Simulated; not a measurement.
According to DFT-LDA with PAW potentials, BaZrO$_{3}$ in the cubic perovskite structure (Pm-3m) relaxes to a = 4.147 Å. Ba has 12 nearest neighbours from 2.93 Å (cuboctahedral); Zr has 6 nearest neighbours from 2.07 Å (octahedral). Its formation energy from the elements is -336 kJ/mol of atoms, with no fitted shifts.

It is gapped at this level: 3.20 eV (indirect). The valence maximum lies at R and the conduction minimum at Γ.

An equation-of-state fit gives a bulk modulus of 175 GPa. The relaxed-ion elastic constants in GPa are C11 = 351, C12 = 87.4, C44 = 87.9. The elastic constants imply a Debye temperature near 547 K. Perturbation theory gives ε∞ = 4.91. Letting the ions move raises it to ε0 = 71.0. Born charges are O -2.95, Ba +2.75, Zr +6.10 e. The phonon dispersion is unstable, down to 75i cm⁻¹. Without the LO–TO term the highest mode at Γ lies at 15.80 THz.

Measured, for comparison: gap (eV) 5.30 [optical gap; temperature not stated; as given in Woong-Jhae Lee, Hyung Joon Kim, Jeonghun Kang et al., Annual Review of Materials Research (2017), arXiv:1707.09778] against 3.20 (no spin–orbit coupling); a (Å) 4.191 [temperature not stated; as given in arXiv:1010.1170] against 4.147; B₀ (GPa) 189 [temperature not stated; as given in M. Sepliarsky, R. Machado, S. Tinte et al., Physical review. B. (2023), arXiv:2212.03924] against 175. The calculation is for a static lattice.

The cell was relaxed with LDA under the symmetry of its start. No spin polarisation was allowed. The references are the lowest solids computed at this level, not always the standard phases (solids in place of the gases). Spin–orbit coupling is left out wherever it is not named.

Potentials: the later of the program's two PAW sets.
